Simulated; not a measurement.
# AlBH2 (singlet): one geometry, many settings at scale of all distances = 1.319

What do other methods and options give for AlBH2 (singlet) at this geometry, and how long do they take?

Computed with an electronic-structure code, Gaussian basis. Level: the settings change from run to run.

10 further runs of the same task are left out: 8 that didn't finish, 2 set aside as unsound or not needed.

## 1. The geometry

The geometry derives from a PBE0/def2-TZVP stationary point (not a proven minimum). All distances are scaled together.

4 atoms, charge 0, spin multiplicity 1.

Atoms are counted from 1 here; the program's logs count them from 0.

No contacts short enough for the rule that draws bonds.

## 2. NEVPT2(4,4)/6-31G

The input, in.yaml:

```yaml
crystal:
  periodic: [false, false, false]
  atoms:
    - {symbol: B, position_ang: [0.000000, -0.312049, 1.882697]}
    - {symbol: Al, position_ang: [0.000000, 0.153447, -0.787484]}
    - {symbol: H, position_ang: [0.000000, 0.483783, 3.246556]}
    - {symbol: H, position_ang: [0.000000, -1.244411, -2.359907]}
basis:
  gaussian: {orbitals: 6-31G}
correlation: {method: sc_nevpt2, electrons: outside_noble_gas, active_space: {window: {electrons: 4, orbitals: 4}}}
output: {forces: true}
```

The run is started by

```
> dft run in.yaml --threads 1 --pin off --events-out ev --progress --plain --max-ram 2393MiB
```

Log (excerpt; [...] marks lines left out):

```text
Functional definition: HF
  name "HF"
  cite "Fock, Z. Phys. 61, 126 (1930) doi:10.1007/BF01340294"
  parent pbe
[...]
328 factors; integrals over basis functions are off by at most 3.0e-4 eV
[...]
mean field -7278.89839828 eV, -267.4945823224 hartree, gradient 2.8e-6 eV, S^2 0.000000; 4 other end points of the search recorded, 0 dependent functions left out; unrestricted orbitals would lower it
reference -7278.89839828 eV, -267.4945823224 hartree; 10, 10 occupied and 16, 16 virtual orbitals, 328 factors
state -7280.17417215 eV, -267.5414661472 hartree
state -7280.17417215 eV, -267.5414661472 hartree; corrected -7281.54901062 eV, -267.5919905292 hartree
state -7279.84004594 eV, -267.5291872356 hartree
state -7279.84004594 eV, -267.5291872356 hartree; corrected -7281.59314637 eV, -267.5936124880 hartree
state -7279.84004594 eV, -267.5291872356 hartree; corrected -7281.59314637 eV, -267.5936124880 hartree
state -7279.66435855 eV, -267.5227308429 hartree
state -7279.66435855 eV, -267.5227308429 hartree; corrected -7281.27756738 eV, -267.5820151739 hartree
state -7279.84004594 eV, -267.5291872356 hartree; corrected -7281.59314637 eV, -267.5936124880 hartree
the orbitals are reached from a further start. From the first start the search ends at -7280.17416829 eV, -267.5414660054 hartree
[...]
WARN: the results are in doubt because another end's mean lies 0.334 eV lower, and its corrected mean 0.044 eV higher
Total energy: -7281.59314637 eV, -267.5936124880 hartree
Atom 0 at     0.000000    -0.312049     1.882697 Å, force     0.000000     1.000270     1.826306 eV/Å
Atom 1 at     0.000000     0.153447    -0.787484 Å, force    -0.000000    -0.915026    -0.637960 eV/Å
Atom 2 at     0.000000     0.483783     3.246556 Å, force    -0.000000    -1.236951    -2.859041 eV/Å
Atom 3 at     0.000000    -1.244411    -2.359907 Å, force     0.000000     1.151707     1.670695 eV/Å
Dipole moment:    -0.000000     0.127891     0.243788 e Å
In doubt: another end's mean lies 0.334 eV lower, and its corrected mean 0.044 eV higher
```

It took 0.78 s on 1 thread of Arm Neoverse V1, shared host.

From the report: 18 determinants; active occupations 1.98, 1.84, 0.13, 0.05. The program marks this result as in doubt; its last lines say why.

## 3. BCCD(T)/6-31G

in.yaml, as its differences from that of step 2:

```diff
@@ -9,3 +9,6 @@
   gaussian: {orbitals: 6-31G}
-correlation: {method: sc_nevpt2, electrons: outside_noble_gas, active_space: {window: {electrons: 4, orbitals: 4}}}
+magnetization: {spin_polarized: false}
+hamiltonian: {xc: {name: PBE}, pseudopotentials: {relativity: scalar}}
+correlation: {method: bccd_t, electrons: all, diis_vectors: 4}
+scf: {omitted_lower_state_checks: [cluster_reference]}
 output: {forces: true}
```

Launched as before.

Log (excerpt; [...] marks lines left out):

```text
Functional definition: PBE
  name "PBE"
  cite "Perdew, Burke & Ernzerhof, Phys. Rev. Lett. 77, 3865 (1996) doi:10.1103/PhysRevLett.77.3865"
  parent pbe
[...]
328 factors; integrals over basis functions are off by at most 3.0e-4 eV
[...]
mean field -7304.58048950 eV, -268.4383817668 hartree, gradient 1.6e-6 eV, S^2 0.000000; 5 other end points of the search recorded, 0 dependent functions left out; unrestricted orbitals would lower it
reference -7289.16592532 eV, -267.8719069814 hartree; 10, 10 occupied and 16, 16 virtual orbitals, 328 factors
second order -2.99393277 eV of doubles, -0.48930896 eV of singles
cycle   1  -3.82077399 eV  change   -3.5e-1 eV  update   1.3e-1
[...]
cycle  15  -4.32819770 eV  change    3.9e-6 eV  update   3.0e-6
perturbative correction -0.14238463 eV, -0.0052325385 hartree
[...]
Total energy: -7293.63650764 eV, -268.0361978516 hartree
Relativity: scalar
Atom 0 at     0.000000    -0.312049     1.882697 Å, force    -0.000000     0.889402     1.592502 eV/Å
Atom 1 at     0.000000     0.153447    -0.787484 Å, force    -0.000000    -0.690984    -0.431898 eV/Å
Atom 2 at     0.000000     0.483783     3.246556 Å, force     0.000000    -1.093959    -2.504020 eV/Å
Atom 3 at     0.000000    -1.244411    -2.359907 Å, force    -0.000000     0.895540     1.343416 eV/Å
Dipole moment:     0.000000     0.110887     0.195965 e Å
Checks for a lower state left out: cluster_reference
```

Wall time 2.6 s (1 thread of Arm Neoverse V1, shared host).

From the report: correlation -4.4706 eV; largest double amplitude 0.19.

## 4. HF/6-31G

in.yaml, as its differences from that of step 3:

```diff
@@ -10,5 +10,4 @@
 magnetization: {spin_polarized: false}
-hamiltonian: {xc: {name: PBE}, pseudopotentials: {relativity: scalar}}
-correlation: {method: bccd_t, electrons: all, diis_vectors: 4}
-scf: {omitted_lower_state_checks: [cluster_reference]}
-output: {forces: true}
+hamiltonian: {xc: hf}
+accuracy: high
+output: {orbitals: {seedname: orbitals}}
```

Launched as before.

Log:

```text
Functional definition: HF
  name "HF"
  cite "Fock, Z. Phys. 61, 126 (1930) doi:10.1007/BF01340294"
  parent pbe
  exchange = exact_x
  correlation = 0
585 factors; integrals over basis functions are off by at most 3.6e-9 eV
mean field evaluation 1: about -7277.7890 eV, gradient 1.1e1 eV
mean field evaluation 2: about -7277.7893 eV, gradient 1.1e1 eV
mean field evaluation 4: about -7278.8780 eV, gradient 1.2e0 eV
mean field evaluation 8: about -7278.8984 eV, gradient 2.0e-3 eV
mean field evaluation 16: about -7264.0837 eV, gradient 1.1e1 eV
mean field -7278.89839887 eV, -267.4945823440 hartree, gradient 4.3e-8 eV, S^2 0.000000; 0 other end points of the search recorded, 0 dependent functions left out
reference -7278.89839887 eV, -267.4945823440 hartree; 10, 10 occupied and 16, 16 virtual orbitals, 585 factors
Total energy: -7278.89839887 eV, -267.4945823440 hartree
```

It took 0.24 s on 1 thread of Arm Neoverse V1, shared host.

## 5. CCSD on RHF/6-31G

in.yaml, as its differences from that of step 4:

```diff
@@ -8,6 +8,6 @@
 basis:
-  gaussian: {orbitals: 6-31G}
+  gaussian: {orbitals: 6-31G, point_charges: [{charge: -1.00, position_ang: [4.030, -0.166, 0.123]}]}
 magnetization: {spin_polarized: false}
-hamiltonian: {xc: hf}
-accuracy: high
-output: {orbitals: {seedname: orbitals}}
+correlation: {method: ccsd, electrons: valence, diis_vectors: 2}
+scf: {lower_state_search: full}
+output: {forces: true}
```

The command is unchanged.

Log (excerpt; [...] marks lines left out):

```text
Functional definition: HF
  name "HF"
  cite "Fock, Z. Phys. 61, 126 (1930) doi:10.1007/BF01340294"
  parent pbe
[...]
328 factors; integrals over basis functions are off by at most 3.0e-4 eV
[...]
mean field -7279.35768129 eV, -267.5114606615 hartree, gradient 3.6e-6 eV, S^2 0.000000; 2 other end points of the search recorded, 0 dependent functions left out; unrestricted orbitals would lower it
6 core orbitals not correlated: weight in the atoms' cores, before any rotation towards them, 1.000 or more for the frozen orbitals, at most 0.000 for the correlated occupied ones
reference -7279.35768129 eV, -267.5114606615 hartree; 4, 4 occupied and 16, 16 virtual orbitals, 328 factors
second order -2.24541603 eV of doubles, -0.00000000 eV of singles
cycle   1  -2.90846348 eV  change   -6.6e-1 eV  update   1.1e-1
[...]
cycle  25  -3.50085032 eV  change   -1.5e-6 eV  update   2.4e-6
[...]
Total energy: -7282.85853161 eV, -267.6401145377 hartree
Atom 0 at     0.000000    -0.312049     1.882697 Å, force     0.062582     0.829934     1.584946 eV/Å
Atom 1 at     0.000000     0.153447    -0.787484 Å, force     0.280362    -0.707083    -0.466681 eV/Å
Atom 2 at     0.000000     0.483783     3.246556 Å, force    -0.002155    -1.045949    -2.425012 eV/Å
Atom 3 at     0.000000    -1.244411    -2.359907 Å, force    -0.045825     0.891228     1.316198 eV/Å
Dipole moment:     0.273863     0.112500     0.224217 e Å
```

Run time: 0.45 s. Hardware: 1 thread of Arm Neoverse V1, shared host.

From the report: correlation -3.5009 eV; T1 0.042; largest double amplitude 0.18.

## 6. CCSD(T)/6-31G*

The input, in.yaml:

```yaml
crystal:
  periodic: [false, false, false]
  atoms:
    - {symbol: B, position_ang: [0.000000, -0.312049, 1.882697]}
    - {symbol: Al, position_ang: [0.000000, 0.153447, -0.787484]}
    - {symbol: H, position_ang: [0.000000, 0.483783, 3.246556]}
    - {symbol: H, position_ang: [0.000000, -1.244411, -2.359907]}
basis:
  gaussian: {orbitals: "6-31G*"}
magnetization: {spin_polarized: false}
hamiltonian: {xc: {name: PBE}}
correlation: {method: ccsd_t, electrons: all}
output: {forces: true}
```

The command is unchanged.

Log (excerpt; [...] marks lines left out):

```text
Functional definition: PBE
  name "PBE"
  cite "Perdew, Burke & Ernzerhof, Phys. Rev. Lett. 77, 3865 (1996) doi:10.1103/PhysRevLett.77.3865"
  parent pbe
[...]
368 factors; integrals over basis functions are off by at most 1.0e-3 eV
[...]
mean field -7293.82122596 eV, -268.0429861245 hartree, gradient 3.7e-6 eV, S^2 0.000000; 5 other end points of the search recorded, 0 dependent functions left out; unrestricted orbitals would lower it
reference -7278.47179078 eV, -267.4789047859 hartree; 10, 10 occupied and 28, 28 virtual orbitals, 368 factors
second order -4.03048663 eV of doubles, -0.54004549 eV of singles
cycle   1  -4.81658771 eV  change   -2.6e-1 eV  update   1.3e-1
[...]
cycle  14  -5.35143528 eV  change   -5.3e-6 eV  update   4.0e-6
perturbative correction -0.24906512 eV, -0.0091529742 hartree
[...]
Total energy: -7284.07229118 eV, -267.6847193794 hartree
Atom 0 at     0.000000    -0.312049     1.882697 Å, force     0.000000     1.077273     1.708111 eV/Å
Atom 1 at     0.000000     0.153447    -0.787484 Å, force    -0.000000    -0.877600    -0.449356 eV/Å
Atom 2 at     0.000000     0.483783     3.246556 Å, force    -0.000000    -1.264587    -2.814393 eV/Å
Atom 3 at     0.000000    -1.244411    -2.359907 Å, force    -0.000000     1.064914     1.555639 eV/Å
Dipole moment:     0.000000     0.100799     0.214731 e Å
```

Wall time 3.7 s (1 thread of Arm Neoverse V1, shared host).

From the report: correlation -5.6005 eV; T1 0.021; largest double amplitude 0.19. The orbitals are Kohn-Sham ones, so correlation energy and T1 don't compare with those on Hartree-Fock orbitals.

## 7. NEVPT2(2,4)/def2-mTZVP

in.yaml, as its differences from that of step 6:

```diff
@@ -8,6 +8,4 @@
 basis:
-  gaussian: {orbitals: "6-31G*"}
-magnetization: {spin_polarized: false}
-hamiltonian: {xc: {name: PBE}}
-correlation: {method: ccsd_t, electrons: all}
-output: {forces: true}
+  gaussian: {orbitals: def2-mTZVP}
+correlation: {method: sc_nevpt2, electrons: outside_noble_gas, active_space: {window: {electrons: 2, orbitals: 4}}}
+accuracy: high
```

Launched as before.

Log (excerpt; [...] marks lines left out):

```text
Functional definition: HF
  name "HF"
  cite "Fock, Z. Phys. 61, 126 (1930) doi:10.1007/BF01340294"
  parent pbe
[...]
884 factors; integrals over basis functions are off by at most 3.6e-9 eV
[...]
mean field -7279.81142777 eV, -267.5281355370 hartree, gradient 2.8e-8 eV, S^2 0.000000; 8 other end points of the search recorded, 0 dependent functions left out; unrestricted orbitals would lower it
reference -7279.81142777 eV, -267.5281355370 hartree; 10, 10 occupied and 37, 37 virtual orbitals, 884 factors
state -7280.81407220 eV, -267.5649820405 hartree
state -7280.81407220 eV, -267.5649820405 hartree; corrected -7282.94815981 eV, -267.6434083135 hartree
state -7280.48083655 eV, -267.5527358559 hartree
state -7280.48083655 eV, -267.5527358559 hartree; corrected -7282.88851576 eV, -267.6412164350 hartree
state -7280.81407220 eV, -267.5649820405 hartree; corrected -7282.94815981 eV, -267.6434083135 hartree
the orbitals are reached from a further start. From the first start the search ends at -7280.48083575 eV, -267.5527358266 hartree
Total energy: -7282.94815981 eV, -267.6434083135 hartree
```

It took 5.5 s on 1 thread of Arm Neoverse V1, shared host.

From the report: 10 determinants; active occupations 1.88, 0.06, 0.05, 0.01.

## 8. CCSD(T) on RHF/cc-pVDZ

in.yaml, as its differences from that of step 7:

```diff
@@ -8,4 +8,7 @@
 basis:
-  gaussian: {orbitals: def2-mTZVP}
-correlation: {method: sc_nevpt2, electrons: outside_noble_gas, active_space: {window: {electrons: 2, orbitals: 4}}}
-accuracy: high
+  gaussian: {orbitals: cc-pVDZ}
+magnetization: {spin_polarized: false}
+hamiltonian: {pseudopotentials: {relativity: none}}
+correlation: {method: ccsd_t, electrons: all, diis_vectors: 4}
+scf: {omitted_lower_state_checks: [cluster_reference]}
+output: {forces: true}
```

Same command.

Log (excerpt; [...] marks lines left out):

```text
Functional definition: HF
  name "HF"
  cite "Fock, Z. Phys. 61, 126 (1930) doi:10.1007/BF01340294"
  parent pbe
[...]
401 factors; integrals over basis functions are off by at most 1.3e-3 eV
[...]
mean field -7279.88352779 eV, -267.5307851640 hartree, gradient 2.5e-6 eV, S^2 0.000000; 7 other end points of the search recorded, 0 dependent functions left out; unrestricted orbitals would lower it
reference -7279.88352779 eV, -267.5307851640 hartree; 10, 10 occupied and 32, 32 virtual orbitals, 401 factors
second order -3.60809314 eV of doubles, -0.00000000 eV of singles
cycle   1  -4.39688781 eV  change   -7.9e-1 eV  update   1.1e-1
[...]
cycle  18  -4.94517059 eV  change    3.5e-7 eV  update   1.3e-6
perturbative correction -0.19759989 eV, -0.0072616620 hartree
[...]
Total energy: -7285.02629827 eV, -267.7197784933 hartree
Atom 0 at     0.000000    -0.312049     1.882697 Å, force     0.000000     1.072134     1.816712 eV/Å
Atom 1 at     0.000000     0.153447    -0.787484 Å, force    -0.000000    -0.973461    -0.611416 eV/Å
Atom 2 at     0.000000     0.483783     3.246556 Å, force     0.000000    -1.269512    -2.857714 eV/Å
Atom 3 at     0.000000    -1.244411    -2.359907 Å, force     0.000000     1.170839     1.652418 eV/Å
Dipole moment:     0.000000     0.156065     0.171742 e Å
Checks for a lower state left out: cluster_reference
```

Run time: 2.5 s. Hardware: 1 thread of Arm Neoverse V1, shared host.

From the report: correlation -5.1428 eV; T1 0.023; largest double amplitude 0.17.

## 9. MRCISD+Q(relaxed)(2,3)/6-31G

The input, in.yaml:

```yaml
crystal:
  periodic: [false, false, false]
  atoms:
    - {symbol: B, position_ang: [0.000000, -0.312049, 1.882697]}
    - {symbol: Al, position_ang: [0.000000, 0.153447, -0.787484]}
    - {symbol: H, position_ang: [0.000000, 0.483783, 3.246556]}
    - {symbol: H, position_ang: [0.000000, -1.244411, -2.359907]}
basis:
  gaussian: {orbitals: 6-31G}
correlation: {method: fic_mrcisd_q_relaxed, electrons: outside_noble_gas, active_space: {window: {electrons: 2, orbitals: 3}}}
```

Same command.

Log (excerpt; [...] marks lines left out):

```text
Functional definition: HF
  name "HF"
  cite "Fock, Z. Phys. 61, 126 (1930) doi:10.1007/BF01340294"
  parent pbe
[...]
328 factors; integrals over basis functions are off by at most 3.0e-4 eV
[...]
mean field -7278.89839828 eV, -267.4945823224 hartree, gradient 2.8e-6 eV, S^2 0.000000; 4 other end points of the search recorded, 0 dependent functions left out; unrestricted orbitals would lower it
reference -7278.89839828 eV, -267.4945823224 hartree; 10, 10 occupied and 16, 16 virtual orbitals, 328 factors
state -7279.67364566 eV, -267.5230721381 hartree
contracted CI cycle   1: correlation 0.00000000 eV, 0.0000000000 hartree, residual 8.71e0 eV
contracted CI cycle   2: correlation -2.32316915 eV, -0.0853748914 hartree, residual 2.34e0 eV
contracted CI cycle   3: correlation -2.52817483 eV, -0.0929087112 hartree, residual 1.12e0 eV
contracted CI cycle   4: correlation -2.57453277 eV, -0.0946123343 hartree, residual 5.09e-1 eV
[...]
contracted CI cycle   8: correlation -2.72117377 eV, -0.1000012914 hartree, residual 5.84e-2 eV
contracted CI cycle   9: correlation -2.72127542 eV, -0.1000050272 hartree, residual 2.64e-2 eV
contracted CI cycle  10: correlation -2.72129750 eV, -0.1000058387 hartree, residual 1.26e-2 eV
contracted CI cycle  11: correlation -2.72130290 eV, -0.1000060372 hartree, residual 5.93e-3 eV
contracted CI cycle  12: correlation -2.72130396 eV, -0.1000060760 hartree, residual 2.91e-3 eV
contracted CI cycle  13: correlation -2.72130421 eV, -0.1000060852 hartree, residual 1.45e-3 eV
contracted CI cycle  14: correlation -2.72130428 eV, -0.1000060876 hartree, residual 7.01e-4 eV
state -7279.55222652 eV, -267.5186100669 hartree; corrected -7282.69058364 eV, -267.6339425638 hartree
state -7279.55222652 eV, -267.5186100669 hartree; corrected -7282.69058364 eV, -267.6339425638 hartree
WARN: the results are in doubt because another end's mean lies 0.121 eV lower, and its corrected mean 0.058 eV higher
Total energy: -7282.69058364 eV, -267.6339425638 hartree
In doubt: another end's mean lies 0.121 eV lower, and its corrected mean 0.058 eV higher
```

It took 1.1 s on 1 thread of Arm Neoverse V1, shared host.

From the report: 9 determinants; active occupations 1.93, 0.07, 0.00. Mind the lines of doubt at the end of the log.

## 10. CCSDT(Q) on UHF/6-31G*

in.yaml, as its differences from that of step 9:

```diff
@@ -8,3 +8,6 @@
 basis:
-  gaussian: {orbitals: 6-31G}
-correlation: {method: fic_mrcisd_q_relaxed, electrons: outside_noble_gas, active_space: {window: {electrons: 2, orbitals: 3}}}
+  gaussian: {orbitals: "6-31G*"}
+magnetization: {spin_polarized: true, initial_magnetization: 0}
+correlation: {method: ccsdt_q, electrons: outside_noble_gas}
+scf: {omitted_lower_state_checks: [cluster_reference]}
+output: {forces: true}
```

Same command.

Log (excerpt; [...] marks lines left out):

```text
Functional definition: HF
  name "HF"
  cite "Fock, Z. Phys. 61, 126 (1930) doi:10.1007/BF01340294"
  parent pbe
[...]
663 factors; integrals over basis functions are off by at most 1.2e-7 eV
[...]
mean field -7279.55865056 eV, -267.5188461461 hartree, gradient 1.7e-6 eV, S^2 0.749601; 11 other end points of the search recorded, 0 dependent functions left out
6 core orbitals not correlated: weight in the atoms' cores, before any rotation towards them, 1.000 or more for the frozen orbitals, at most 0.000 for the correlated occupied ones
reference -7279.55865056 eV, -267.5188461461 hartree; 4, 4 occupied and 28, 28 virtual orbitals, 663 factors
second order -2.54302576 eV of doubles, -0.00000000 eV of singles
cycle   1  -3.17459938 eV  change   -6.3e-1 eV  update   1.0e-1
[...]
cycle  36  -4.21078925 eV  change   -3.0e-7 eV  update   1.2e-7
perturbative correction -0.02381115 eV, -0.0008750438 hartree
[...]
Total energy: -7283.79325097 eV, -267.6744648406 hartree
Atom 0 at     0.000000    -0.312049     1.882697 Å, force     0.000000     1.096082     1.644089 eV/Å
Atom 1 at     0.000000     0.153447    -0.787484 Å, force     0.000000    -0.890970    -0.376064 eV/Å
Atom 2 at     0.000000     0.483783     3.246556 Å, force     0.000000    -1.265777    -2.808985 eV/Å
Atom 3 at     0.000000    -1.244411    -2.359907 Å, force    -0.000000     1.060665     1.540961 eV/Å
Dipole moment:    -0.000000     0.100204     0.192141 e Å
Checks for a lower state left out: cluster_reference
```

Run time: 73 s. Hardware: 1 thread of Arm Neoverse V1, shared host; peak memory 0.68 GiB.

From the report: ⟨S²⟩ of the determinant 0.750 (pure singlet: 0.00); correlation -4.2346 eV; T1 0.128; largest double amplitude 0.26. The determinant is far from a pure spin state, so its energy mixes those of several spin states (harmless only where they are near-degenerate, as at dissociation).

## 11. All runs side by side

Where basis and cores are those of an earlier FCI/6-31G run (-7282.6169 eV), and the state is the same kind, the miss against it is given. † marks a result that the program doubts.

```
                                          level         correlated  functions  energy (eV)  from FCI (meV)    time
                            NEVPT2(4,4)/6-31G †  outside noble gas         26   -7281.5931          1023.8  0.78 s
BCCD(T)/6-31G (on PBE orbitals, relativity set)                all         26   -7293.6365                   2.6 s
                                       HF/6-31G                            26   -7278.8984          3718.5  0.24 s
      CCSD on RHF/6-31G (beside a point charge)            valence         26   -7282.8585                  0.45 s
               CCSD(T)/6-31G* (on PBE orbitals)                all         38   -7284.0723                   3.7 s
                         NEVPT2(2,4)/def2-mTZVP  outside noble gas         47   -7282.9482                   5.5 s
                         CCSD(T) on RHF/cc-pVDZ                all         42   -7285.0263                   2.5 s
                 MRCISD+Q(relaxed)(2,3)/6-31G †  outside noble gas         26   -7282.6906           -73.6   1.1 s
                         CCSDT(Q) on UHF/6-31G*  outside noble gas         38   -7283.7933                    73 s
```

## 12. What came out

```
quantity                         value
    runs                             9
quickest              HF/6-31G, 0.24 s
 slowest  CCSDT(Q) on UHF/6-31G*, 73 s
```

**Reading.** Total energies in different bases, with other cores or another treatment of relativity can't be set against each other. CCSDT(Q) on UHF/6-31G* took 304 times as long as HF/6-31G; the jobs differ in more than the method. Among the correlated runs with a miss given, it spans -74 to +1024 meV. Hartree-Fock, CASSCF and CASCI lack dynamic correlation by design.
